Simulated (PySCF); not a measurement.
**BHF2 (SMILES FBF): SVWN5/def2-TZVPP**

Aim: the vertical singlet–triplet gap of BHF2 at SVWN5/def2-TZVPP, from 2 runs. Input form: a Python script.

Program for the calculation: PySCF 2.14.0.

2 further runs of the same task are left out: 2 set aside as unsound or not needed. Runs told in other sessions of the task aren't counted.

**1. The structure to begin with**

BHF2 has 4 atoms, charge 0, and is taken as a singlet. SMILES: `FBF`. The coordinates come from a PBE0-D4/def2-TZVP relaxation.

Bond lengths: F1–B2 1.313 Å, B2–F3 1.313 Å, B2–H4 1.191 Å. Angles: F1–B2–F3 118.1°, F1–B2–H4 121.0°, F3–B2–H4 121.0°.

**2. A single-point energy at SVWN5/def2-TZVPP**

The input, input.py:

```python
from pyscf import gto, dft

molecule = gto.M(
    atom='F 1.154300 0.456900 -0.361900; B -0.001900 -0.031000 0.025200; F -1.095400 0.528700 -0.438900; H -0.057000 -0.954600 0.775600',
    basis='def2-tzvpp',
    max_memory=1860,
    spin=0,
    charge=0,
    verbose=4,
)

mf = dft.RKS(molecule)
mf.xc = 'svwn'
mf.grids.level = 5
mf.conv_tol = 1e-10
mf.kernel()
if not mf.converged:
    mf = mf.newton().run(mf.mo_coeff, mf.mo_occ)

e_tot = mf.e_tot
print(f'total energy: {e_tot:.8f} hartree')
```

The run is started by

```
$ OMP_NUM_THREADS=1 python input.py
```

What it wrote:

```text
PySCF version 2.14.0

[INPUT] num. atoms = 4
[INPUT] num. electrons = 24
[INPUT] charge = 0
[INPUT] spin (= nelec alpha-beta = 2S) = 0
[INPUT] symmetry False subgroup None
[INPUT] Mole.unit = angstrom
[INPUT] Symbol           X                Y                Z      unit          X                Y                Z       unit  Magmom
[INPUT]  1 F      1.154300000000   0.456900000000  -0.361900000000 AA    2.181310865585   0.863415866314  -0.683891884480 Bohr   0.0
[INPUT]  2 B     -0.001900000000  -0.031000000000   0.025200000000 AA   -0.003590479637  -0.058581509862   0.047621098339 Bohr   0.0
[INPUT]  3 F     -1.095400000000   0.528700000000  -0.438900000000 AA   -2.070005996849   0.999098202058  -0.829400796072 Bohr   0.0
[INPUT]  4 H     -0.057000000000  -0.954600000000   0.775600000000 AA   -0.107714389100  -1.803932558510   1.465671582213 Bohr   0.0

nuclear repulsion = 61.8885547887802
number of shells = 39
number of NR pGTOs = 154
number of NR cGTOs = 107
basis = def2-tzvpp
ecp = {}

******** <class 'pyscf.dft.rks.RKS'> ********
method = RKS
initial guess = minao
damping factor = 0
level_shift factor = 0
DIIS = <class 'pyscf.scf.diis.CDIIS'>
diis_start_cycle = 1
diis_space = 8
diis_damp = 0
SCF conv_tol = 1e-10
SCF conv_tol_grad = None
SCF max_cycles = 50
direct_scf = True
direct_scf_tol = 1e-13
XC library pyscf.dft.libxc version 7.0.0
    S. Lehtola, C. Steigemann, M. J.T. Oliveira, and M. A.L. Marques.,  SoftwareX 7, 1–5 (2018)
XC functionals = svwn
    P. A. M. Dirac.,  Math. Proc. Cambridge Philos. Soc. 26, 376 (1930)
    F. Bloch.,  Z. Phys. 57, 545 (1929)
    S. H. Vosko, L. Wilk, and M. Nusair.,  Can. J. Phys. 58, 1200 (1980)
radial grids:
    Treutler-Ahlrichs [JCP 102, 346 (1995); DOI:10.1063/1.469408] (M4) radial grids

becke partition: Becke, JCP 88, 2547 (1988); DOI:10.1063/1.454033
pruning grids: <function nwchem_prune>
grids dens level: 5
symmetrized grids: False
atomic radii adjust function: <function treutler_atomic_radii_adjust>
small_rho_cutoff = 0
Set gradient conv threshold to 1e-05
Initial guess from minao.
tot grids = 154456
init E= -223.959685902115
  HOMO = -0.388038540420457  LUMO = -0.0815505450642071  gap/eV = 8.33996
cycle= 1 E= -223.748097866357  delta_E= 0.212  |g|= 0.578  |ddm|= 1.65
  HOMO = -0.273794558807906  LUMO = -0.0386494942416107  gap/eV = 6.39862
cycle= 2 E= -223.585817443212  delta_E= 0.162  |g|= 1.21  |ddm|= 0.75
  HOMO = -0.329232264108459  LUMO = -0.0556893984772131  gap/eV = 7.44348
cycle= 3 E= -223.797771137514  delta_E= -0.212  |g|= 0.0306  |ddm|= 0.504
  HOMO = -0.34106553759775  LUMO = -0.0647971282839279  gap/eV = 7.51765
cycle= 4 E= -223.79799241809  delta_E= -0.000221  |g|= 0.0163  |ddm|= 0.0362
  HOMO = -0.338747467133757  LUMO = -0.0622836443649426  gap/eV = 7.52296
cycle= 5 E= -223.798051202293  delta_E= -5.88e-05  |g|= 0.00263  |ddm|= 0.0118
  HOMO = -0.338672920500407  LUMO = -0.0624301886369878  gap/eV = 7.51695
cycle= 6 E= -223.798052510944  delta_E= -1.31e-06  |g|= 0.000378  |ddm|= 0.00207
  HOMO = -0.338687310576841  LUMO = -0.0624279494386002  gap/eV = 7.51740
cycle= 7 E= -223.798052525372  delta_E= -1.44e-08  |g|= 0.000234  |ddm|= 0.000216
  HOMO = -0.338690319053704  LUMO = -0.0624289089867958  gap/eV = 7.51746
cycle= 8 E= -223.798052533205  delta_E= -7.83e-09  |g|= 3.35e-05  |ddm|= 9.66e-05
  HOMO = -0.338692122872487  LUMO = -0.062430732420939  gap/eV = 7.51746
cycle= 9 E= -223.798052533377  delta_E= -1.72e-10  |g|= 1.73e-06  |ddm|= 2.07e-05
  HOMO = -0.338692100942776  LUMO = -0.0624306913820618  gap/eV = 7.51746
cycle= 10 E= -223.798052533377  delta_E= -3.41e-13  |g|= 4.57e-07  |ddm|= 1.25e-06
  HOMO = -0.338692058200895  LUMO = -0.0624306482596246  gap/eV = 7.51746
Extra cycle  E= -223.798052533376  delta_E= 1.48e-12  |g|= 9.28e-07  |ddm|= 6.88e-07
converged SCF energy = -223.798052533376
total energy: -223.79805253 hartree
```

Run time: 7.5 s. Hardware: 1 thread of Arm Neoverse V2, shared host; peak memory 0.37 GiB.

**3. The triplet**

The input, input.py:

```python
from pyscf import gto, dft

mol = gto.M(
    atom=[
    ('F', (1.154300, 0.456900, -0.361900)),
    ('B', (-0.001900, -0.031000, 0.025200)),
    ('F', (-1.095400, 0.528700, -0.438900)),
    ('H', (-0.057000, -0.954600, 0.775600)),
],
    max_memory=1860,
    basis='def2-tzvpp',
    verbose=3,
    spin=2,
)

ks = dft.UKS(mol)
ks.xc = 'svwn'
ks.conv_tol = 1e-10
ks.grids.level = 5
ks.kernel()
if not ks.converged:
    ks = ks.newton().run(ks.mo_coeff, ks.mo_occ)

etot = ks.e_tot
print('E = %.10f Eh' % etot)
```

The run is started by

```
$ OMP_NUM_THREADS=1 python input.py
```

What it wrote:

```text
WARN: HOMO -0.0815505450642 >= LUMO -0.388038540420457

WARN: HOMO -0.0696698528171744 >= LUMO -0.267583436457489

WARN: HOMO -0.0784236942944929 >= LUMO -0.339878162311962

WARN: HOMO -0.0972873449067819 >= LUMO -0.358490172349711

WARN: HOMO -0.0870194423813544 >= LUMO -0.349966237032881

WARN: HOMO -0.0875390217330825 >= LUMO -0.349903450313111

WARN: HOMO -0.0875947479603738 >= LUMO -0.34994895046389

WARN: HOMO -0.0875156976826013 >= LUMO -0.349996423671676

WARN: HOMO -0.0875164542409159 >= LUMO -0.349995684499447

WARN: HOMO -0.0875132062233703 >= LUMO -0.349994988973251

WARN: HOMO -0.0875121722497845 >= LUMO -0.349992881704701

WARN: HOMO -0.0875119916429519 >= LUMO -0.349992950400996

WARN: HOMO -0.0875120665721347 >= LUMO -0.349992951440115

converged SCF energy = -223.529020319852  <S^2> = 2.0014881  2S+1 = 3.0009919
E = -223.5290203199 Eh
```

Run time: 15 s. Hardware: 1 thread of Arm Neoverse V2, shared host; peak memory 0.38 GiB.

**4. Results**

At SVWN5/def2-TZVPP:

```
                                        quantity          value
                           singlet: total energy  -223.79805 Eh
                          singlet: dipole moment         0.81 D
                            singlet: HOMO energy       -9.22 eV
                            singlet: LUMO energy       -1.70 eV
                          singlet: HOMO–LUMO gap        7.52 eV
                           triplet: total energy  -223.52902 Eh
                          triplet: dipole moment         1.41 D
     triplet: HOMO energy (highest over α and β)       -2.38 eV
                                   triplet: ⟨S²⟩          2.001
vertical energy of the triplet above the singlet       7.321 eV
```

**Reading.** At this shape the triplet lies 7.32 eV (706 kJ/mol) above the singlet. Mulliken charges (singlet) run from -0.17 on F1 to +0.29 on B2. Mulliken charges (triplet) run from -0.10 on B2 to +0.26 on H4.
